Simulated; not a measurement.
With LDA in a plane-wave PAW code, WS$_{2}$ in the hexagonal phase (P6_3/mmc; W on 2c, S on 4f) relaxes to a = 3.127 Å, c = 12.158 Å. W has 6 nearest neighbours from 2.39 Å (trigonal prismatic); S has 3 nearest neighbours from 2.39 Å (trigonal pyramidal). Its formation energy from the elements is -0.95 eV/atom, with no fitted shifts.

The Kohn–Sham gap is 0.83 eV (indirect). The valence maximum lies at Γ and the conduction minimum on the K–Γ line, 47 % of the way from K (6 equivalent valleys). Electrons at the band edge weigh 0.42, 0.48, 0.52 mₑ (principal values). The hole mass is 0.58, 0.58, 0.81 mₑ (principal values).

The relaxed-ion elastic constants in GPa are C11 = 262, C12 = 56.2, C13 = 10.5, C33 = 51.3, C44 = 20.3. The elastic constants imply a Debye temperature near 312 K. Perturbation theory gives ε∞ = 14.1 (xx = yy), 6.78 (zz). Letting the ions move raises it to ε0 = 14.2 (xx = yy), 6.82 (zz). Born charges are W -0.67, S +0.34 e. The phonon dispersion is stable (no imaginary branch). Without the LO–TO term the highest mode at Γ lies at 441 cm⁻¹.

Measured, for comparison: gap (eV) 1.35 [bulk 2H; room temperature; as given in Carlos M. O. Bastos, Rafael Besse, Juarez L. F. Da Silva et al., Physical Review Materials (2019), arXiv:1903.08112] against 0.83 (no spin–orbit coupling); a (Å) 3.153 [room temperature; 300 K; as given in arXiv:1605.07067] against 3.127; c (Å) 12.323 [room temperature; 300 K; as given in arXiv:1605.07067] against 12.158. The calculation is for a static lattice.

The LDA relaxation kept the symmetry of its start. The run is not spin-polarised. A crystal of weakly bound layers computed without a dispersion correction: the cell and the soft elastic constants depend strongly on that. The references are the lowest solids computed at this level, not always the standard phases. Spin–orbit coupling is left out wherever it is not named.

Potentials: the earlier of the program's two PAW sets. The files were generated under PBE; for other functionals the program regenerates the frozen cores, and for LDA and PBEsol the local potential too.
